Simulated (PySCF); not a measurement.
# One shape, several levels: BPH6 (SMILES [BH3-][PH3+])

Wanted: a comparison of 6 runs (B2PLYP/def2-SVPD, M06-2X/def2-SVPD, PBE0/def2-SVPD, r2SCAN/def2-SVPD, wB97X/def2-SVPD, SCS-MP2/def2-SVPD) of BPH6. 

The calculation is run with PySCF 2.14.0.

2 further runs of the same task are left out: 2 set aside as unsound or not needed.

## Step 1: The system as given

BPH6: 8 atoms, total charge 0, spin state singlet. SMILES: `[BH3-][PH3+]`. The shape is that of a PBE0-D4/def2-TZVP optimisation.

Bond lengths: B1–P2 1.910 Å, B1–H3 1.209 Å, B1–H4 1.209 Å, B1–H5 1.209 Å, P2–H6 1.408 Å, P2–H7 1.409 Å, P2–H8 1.408 Å. Some angles: B1–P2–H6 118.0°, B1–P2–H7 118.1°, B1–P2–H8 118.0°, P2–B1–H3 103.8°, P2–B1–H4 103.8°, P2–B1–H5 103.8°, H6–P2–H7 99.7°, H6–P2–H8 99.7°, H7–P2–H8 99.7°, H3–B1–H4 114.5°.

## Step 2: A single-point energy at B2PLYP/def2-SVPD (run 1)

Contents of input.py:

```python
from pyscf import gto, dft, mp

mol = gto.M(
    atom='''
B     -1.050877     0.429346    -1.727210
P      0.819952    -0.343174     1.261770
H     -3.200062     0.648365    -0.982847
H     -0.695041    -1.379878    -3.076474
H     -0.104880     2.370095    -2.475352
H      0.791417     1.428066     3.248061
H      3.445160    -0.718663     1.033869
H      0.168564    -2.542060     2.612735
''',
    basis='def2-svpd',
    max_memory=1860,
    spin=0,
    unit='bohr',
    verbose=4,
)

myscf = dft.RKS(mol, xc='0.53*HF + 0.47*B88, 0.73*LYP')
myscf.conv_tol = 1e-10
myscf.grids.level = 5
myscf.kernel()
if not myscf.converged:
    myscf = myscf.newton().run(myscf.mo_coeff, myscf.mo_occ)

pt = mp.MP2(myscf, frozen=6).run()
etot = myscf.e_tot + 0.27 * pt.e_corr
print('PT2 part  %.8f' % (0.27 * pt.e_corr))
print('E(%s) = %.9f' % ('B2PLYP', etot))
```

On the command line:

```console
$ OMP_NUM_THREADS=1 python input.py
```

The program printed:

```text
PySCF version 2.14.0

[... 76 lines left out ...]
converged SCF energy = -369.39088048556
[... 1 line left out ...]
******** <class 'pyscf.mp.mp2.RMP2'> ********
nocc = 7, nmo = 86
frozen orbitals 6
E(RMP2) = -369.711628154159  E_corr = -0.320747668599075
E(SCS-RMP2) = -369.725413399256  E_corr = -0.334532913695224
E_corr(same-spin) = -0.0581126407196142
E_corr(oppo-spin) = -0.262635027879461
PT2 part  -0.08660187
E(B2PLYP) = -369.477482356
```

Run time: 12 s. Hardware: 1 thread of Arm Neoverse V2, shared host; peak memory 0.45 GiB.

## Step 3: A single-point energy at M06-2X/def2-SVPD (run 2)

Contents of input.py:

```python
from pyscf import gto, dft

mol = gto.M(
    atom='''
B   -0.556100   0.227200  -0.914000
P    0.433900  -0.181600   0.667700
H   -1.693400   0.343100  -0.520100
H   -0.367800  -0.730200  -1.628000
H   -0.055500   1.254200  -1.309900
H    0.418800   0.755700   1.718800
H    1.823100  -0.380300   0.547100
H    0.089200  -1.345200   1.382600
''',
    basis='def2-svpd',
    verbose=3,
    spin=0,
    charge=0,
    max_memory=1860,
)

ks = dft.RKS(mol)
ks.xc = 'm06-2x'
ks.conv_tol = 1e-10
ks.grids.level = 5
ks.kernel()
if not ks.converged:
    ks = ks.newton().run(ks.mo_coeff, ks.mo_occ)

e_tot = ks.e_tot
print(f'total energy: {e_tot:.8f} hartree')
```

On the command line:

```console
$ OMP_NUM_THREADS=1 python input.py
```

The program printed:

```text
converged SCF energy = -369.611145188355
total energy: -369.61114519 hartree
```

Run time: 25 s. Hardware: 1 thread of Arm Neoverse V2, shared host; peak memory 0.5 GiB.

Runs 3 to 4 aren't shown in full; the table further down has their settings and results.

## Step 4: A single-point energy at wB97X/def2-SVPD (run 5)

Contents of calc.py:

```python
from pyscf import gto, dft

mol = gto.M(
    atom='''
B     -1.050877     0.429346    -1.727210
P      0.819952    -0.343174     1.261770
H     -3.200062     0.648365    -0.982847
H     -0.695041    -1.379878    -3.076474
H     -0.104880     2.370095    -2.475352
H      0.791417     1.428066     3.248061
H      3.445160    -0.718663     1.033869
H      0.168564    -2.542060     2.612735
''',
    max_memory=1860,
    spin=0,
    verbose=4,
    charge=0,
    basis='def2-svpd',
    unit='bohr',
)

mf = dft.RKS(mol, xc='wb97x')
mf.grids.level = 5
mf.conv_tol = 1e-10
mf.kernel()
if not mf.converged:
    mf = mf.newton().run(mf.mo_coeff, mf.mo_occ)

etot = mf.e_tot
print(f'total energy: {etot:.8f} hartree')
```

On the command line:

```console
$ OMP_NUM_THREADS=1 python calc.py
```

The program printed:

```text
PySCF version 2.14.0

[INPUT] num. atoms = 8
[INPUT] num. electrons = 26
[INPUT] charge = 0
[INPUT] spin (= nelec alpha-beta = 2S) = 0
[INPUT] symmetry False subgroup None
[INPUT] Mole.unit = bohr
[INPUT] Symbol           X                Y                Z      unit          X                Y                Z       unit  Magmom
[INPUT]  1 B     -0.556100159880   0.227200118800  -0.914000170473 AA   -1.050877000000   0.429346000000  -1.727210000000 Bohr   0.0
[INPUT]  2 P      0.433899912448  -0.181599860180   0.667699929423 AA    0.819952000000  -0.343174000000   1.261770000000 Bohr   0.0
[INPUT]  3 H     -1.693399883931   0.343099982358  -0.520100234221 AA   -3.200062000000   0.648365000000  -0.982847000000 Bohr   0.0
[INPUT]  4 H     -0.367799857855  -0.730199991450  -1.627999930788 AA   -0.695041000000  -1.379878000000  -3.076474000000 Bohr   0.0
[INPUT]  5 H     -0.055500105881   1.254200261715  -1.309899867405 AA   -0.104880000000   2.370095000000  -2.475352000000 Bohr   0.0
[INPUT]  6 H      0.418799840735   0.755699982890   1.718799860878 AA    0.791417000000   1.428066000000   3.248061000000 Bohr   0.0
[INPUT]  7 H      1.823100159973  -0.380300081931   0.547099913877 AA    3.445160000000  -0.718663000000   1.033869000000 Bohr   0.0
[INPUT]  8 H      0.089200227382  -1.345200220791   1.382599820173 AA    0.168564000000  -2.542060000000   2.612735000000 Bohr   0.0

nuclear repulsion = 59.5445155299669
number of shells = 42
number of NR pGTOs = 132
number of NR cGTOs = 92
basis = def2-svpd
ecp = {}

******** <class 'pyscf.dft.rks.RKS'> ********
method = RKS
initial guess = minao
damping factor = 0
level_shift factor = 0
DIIS = <class 'pyscf.scf.diis.CDIIS'>
diis_start_cycle = 1
diis_space = 8
diis_damp = 0
SCF conv_tol = 1e-10
SCF conv_tol_grad = None
SCF max_cycles = 50
direct_scf = True
direct_scf_tol = 1e-13
XC library pyscf.dft.libxc version 7.0.0
    S. Lehtola, C. Steigemann, M. J.T. Oliveira, and M. A.L. Marques.,  SoftwareX 7, 1–5 (2018)
XC functionals = wb97x
radial grids:
    Treutler-Ahlrichs [JCP 102, 346 (1995); DOI:10.1063/1.469408] (M4) radial grids

becke partition: Becke, JCP 88, 2547 (1988); DOI:10.1063/1.454033
pruning grids: <function nwchem_prune>
grids dens level: 5
symmetrized grids: False
atomic radii adjust function: <function treutler_atomic_radii_adjust>
small_rho_cutoff = 0
Set gradient conv threshold to 1e-05
Initial guess from minao.
tot grids = 227992
init E= -369.560092334951
  HOMO = -0.373685425601002  LUMO = 0.0479946063166889  gap/eV = 11.47450
cycle= 1 E= -369.61300011414  delta_E= -0.0529  |g|= 0.268  |ddm|= 2.64
  HOMO = -0.362712850398035  LUMO = 0.0524410780247688  gap/eV = 11.29691
cycle= 2 E= -369.639822241958  delta_E= -0.0268  |g|= 0.122  |ddm|= 0.745
  HOMO = -0.407026275597269  LUMO = 0.0699478007280643  gap/eV = 12.97913
cycle= 3 E= -369.64515473051  delta_E= -0.00533  |g|= 0.0197  |ddm|= 0.272
  HOMO = -0.405572684506717  LUMO = 0.0723147086879323  gap/eV = 13.00398
cycle= 4 E= -369.645348241041  delta_E= -0.000194  |g|= 0.00352  |ddm|= 0.0962
  HOMO = -0.405391905730526  LUMO = 0.0718970317205545  gap/eV = 12.98769
cycle= 5 E= -369.64535733346  delta_E= -9.09e-06  |g|= 0.00098  |ddm|= 0.0141
  HOMO = -0.405083699172455  LUMO = 0.0719331534169916  gap/eV = 12.98029
cycle= 6 E= -369.645357915889  delta_E= -5.82e-07  |g|= 0.000318  |ddm|= 0.00333
  HOMO = -0.405144612936072  LUMO = 0.0719114184297736  gap/eV = 12.98136
cycle= 7 E= -369.645357979242  delta_E= -6.34e-08  |g|= 4.96e-05  |ddm|= 0.00127
  HOMO = -0.405149029301801  LUMO = 0.0719075819009318  gap/eV = 12.98137
cycle= 8 E= -369.645357981807  delta_E= -2.56e-09  |g|= 7.85e-06  |ddm|= 0.000467
  HOMO = -0.405148676073229  LUMO = 0.0719071715275139  gap/eV = 12.98135
cycle= 9 E= -369.645357981872  delta_E= -6.54e-11  |g|= 1.66e-06  |ddm|= 7.21e-05
  HOMO = -0.405148908536755  LUMO = 0.0719070864058251  gap/eV = 12.98135
Extra cycle  E= -369.645357981875  delta_E= -3.47e-12  |g|= 5.83e-07  |ddm|= 8.69e-06
converged SCF energy = -369.645357981875
total energy: -369.64535798 hartree
```

Wall time 15 s (1 thread of Arm Neoverse V2, shared host); peak memory 0.45 GiB.

## Step 5: The energy at SCS-MP2/def2-SVPD (run 6)

Contents of calc.py:

```python
from pyscf import gto, mp

mol = gto.M(
    atom='''
B       -0.556100       0.227200      -0.914000
P        0.433900      -0.181600       0.667700
H       -1.693400       0.343100      -0.520100
H       -0.367800      -0.730200      -1.628000
H       -0.055500       1.254200      -1.309900
H        0.418800       0.755700       1.718800
H        1.823100      -0.380300       0.547100
H        0.089200      -1.345200       1.382600
''',
    charge=0,
    max_memory=1860,
    basis='def2-svpd',
    verbose=4,
)

hf = mol.RHF()
hf.conv_tol = 1e-10
hf.kernel()
if not hf.converged:
    hf = hf.newton().run(hf.mo_coeff, hf.mo_occ)

pt = mp.MP2(hf, frozen=6).run()
energy = hf.e_tot + 1.2 * pt.e_corr_os + pt.e_corr_ss / 3
print('E = %.10f Eh' % energy)
```

On the command line:

```console
$ OMP_NUM_THREADS=1 python calc.py
```

The program printed:

```text
PySCF version 2.14.0

[INPUT] num. atoms = 8
[INPUT] num. electrons = 26
[INPUT] charge = 0
[INPUT] spin (= nelec alpha-beta = 2S) = 0
[INPUT] symmetry False subgroup None
[INPUT] Mole.unit = angstrom
[INPUT] Symbol           X                Y                Z      unit          X                Y                Z       unit  Magmom
[INPUT]  1 B     -0.556100000000   0.227200000000  -0.914000000000 AA   -1.050876697871   0.429345775501  -1.727209677852 Bohr   0.0
[INPUT]  2 P      0.433900000000  -0.181600000000   0.667700000000 AA    0.819952165449  -0.343174264221   1.261770133372 Bohr   0.0
[INPUT]  3 H     -1.693400000000   0.343100000000  -0.520100000000 AA   -3.200062219338   0.648365033338  -0.982846557386 Bohr   0.0
[INPUT]  4 H     -0.367800000000  -0.730200000000  -1.628000000000 AA   -0.695041268615  -1.379878016157  -3.076474130792 Bohr   0.0
[INPUT]  5 H     -0.055500000000   1.254200000000  -1.309900000000 AA   -0.104879799913   2.370094505430  -2.475352250568 Bohr   0.0
[INPUT]  6 H      0.418800000000   0.755700000000   1.718800000000 AA    0.791417300968   1.428066032334   3.248061262902 Bohr   0.0
[INPUT]  7 H      1.823100000000  -0.380300000000   0.547100000000 AA    3.445159697695  -0.718662845172   1.033869162750 Bohr   0.0
[INPUT]  8 H      0.089200000000  -1.345200000000   1.382600000000 AA    0.168563570311  -2.542059582765   2.612735339824 Bohr   0.0

nuclear repulsion = 59.5445171843588
number of shells = 42
number of NR pGTOs = 132
number of NR cGTOs = 92
basis = def2-svpd
ecp = {}

******** <class 'pyscf.scf.hf.RHF'> ********
method = RHF
initial guess = minao
damping factor = 0
level_shift factor = 0
DIIS = <class 'pyscf.scf.diis.CDIIS'>
diis_start_cycle = 1
diis_space = 8
diis_damp = 0
SCF conv_tol = 1e-10
SCF conv_tol_grad = None
SCF max_cycles = 50
direct_scf = True
direct_scf_tol = 1e-13
Set gradient conv threshold to 1e-05
[... 1 set-up line as earlier in the session ...]
init E= -368.675621064269
  HOMO = -0.357786808452531  LUMO = 0.0589939629919152  gap/eV = 11.34118
cycle= 1 E= -368.712080136969  delta_E= -0.0365  |g|= 0.303  |ddm|= 2.39
  HOMO = -0.413825873916769  LUMO = 0.0668750438304326  gap/eV = 13.08054
cycle= 2 E= -368.75244356041  delta_E= -0.0404  |g|= 0.0832  |ddm|= 0.783
  HOMO = -0.438992270373582  LUMO = 0.0789555299932072  gap/eV = 14.09408
cycle= 3 E= -368.755842570756  delta_E= -0.0034  |g|= 0.0276  |ddm|= 0.252
  HOMO = -0.436451822209556  LUMO = 0.0792937016786532  gap/eV = 14.03415
cycle= 4 E= -368.756261956435  delta_E= -0.000419  |g|= 0.00431  |ddm|= 0.109
  HOMO = -0.43688139802779  LUMO = 0.0790668206568128  gap/eV = 14.03967
cycle= 5 E= -368.756277413123  delta_E= -1.55e-05  |g|= 0.000988  |ddm|= 0.0181
  HOMO = -0.436615326910438  LUMO = 0.0790812738596935  gap/eV = 14.03282
cycle= 6 E= -368.756278265418  delta_E= -8.52e-07  |g|= 0.00024  |ddm|= 0.00329
  HOMO = -0.436701183809218  LUMO = 0.0790692557236987  gap/eV = 14.03483
cycle= 7 E= -368.756278305294  delta_E= -3.99e-08  |g|= 5.8e-05  |ddm|= 0.000797
  HOMO = -0.436692472311823  LUMO = 0.0790688898215226  gap/eV = 14.03458
cycle= 8 E= -368.756278308103  delta_E= -2.81e-09  |g|= 1.18e-05  |ddm|= 0.000213
  HOMO = -0.436690395430091  LUMO = 0.0790686348025207  gap/eV = 14.03452
cycle= 9 E= -368.756278308237  delta_E= -1.34e-10  |g|= 2.5e-06  |ddm|= 5.95e-05
  HOMO = -0.436690271274301  LUMO = 0.079068661092315  gap/eV = 14.03452
cycle= 10 E= -368.756278308246  delta_E= -8.75e-12  |g|= 3.13e-07  |ddm|= 1.37e-05
  HOMO = -0.436690244730473  LUMO = 0.0790686555448774  gap/eV = 14.03451
Extra cycle  E= -368.756278308243  delta_E= 2.96e-12  |g|= 1.16e-07  |ddm|= 1.59e-06
converged SCF energy = -368.756278308243

******** <class 'pyscf.mp.mp2.RMP2'> ********
nocc = 7, nmo = 86
frozen orbitals 6
E(RMP2) = -369.015187829376  E_corr = -0.258909521133349
E(SCS-RMP2) = -369.027965065445  E_corr = -0.271686757202634
E_corr(same-spin) = -0.0450053863354436
E_corr(oppo-spin) = -0.213904134797905
E = -369.0279650654 Eh
```

It took 1.5 s on 1 thread of Arm Neoverse V2, shared host; peak memory 0.2 GiB.

## Step 6: Overview of the runs

```csv
run,level,frozen core orbitals,integration grid,energy (Eh),dipole moment (D) of the reference,HOMO energy (eV),LUMO energy (eV),wall time
1,B2PLYP/def2-SVPD,6,5,-369.477482,4.21,-9.82,0.85,12 s
2,M06-2X/def2-SVPD,–,5,-369.611145,4.09,-9.84,0.58,25 s
3,PBE0/def2-SVPD,–,5,-369.484573,4.07,-8.58,0.12,11 s
4,r2SCAN/def2-SVPD,–,5,-369.607631,4.00,-7.56,-0.04,25 s
5,wB97X/def2-SVPD,–,5,-369.645358,4.22,-11.02,1.96,15 s
6,SCS-MP2/def2-SVPD,6,–,-369.027965,4.40,-11.88,2.15,1.5 s
```

## Step 7: Results

```
                                          quantity          value
                               run 6: total energy  -369.02797 Eh
       run 6: dipole moment (Hartree–Fock density)         4.40 D
        run 6: HOMO energy (Hartree–Fock orbitals)      -11.88 eV
        run 6: LUMO energy (Hartree–Fock orbitals)        2.15 eV
      run 6: HOMO–LUMO gap (Hartree–Fock orbitals)       14.03 eV
run 6: correlation energy (6 core orbitals frozen)     -271.7 mEh
```

What this shows: Over runs 1, 2, 3, 4, 5 the dipole moment (its size) runs from 4.00 D (r2SCAN/def2-SVPD) to 4.22 D (wB97X/def2-SVPD). Over runs 1, 2, 3, 4, 5 the HOMO–LUMO gap runs from 7.53 eV (r2SCAN/def2-SVPD) to 12.98 eV (wB97X/def2-SVPD). Totals of different functionals can't be ranked against each other. All runs together took 89 s, the longest 25 s.
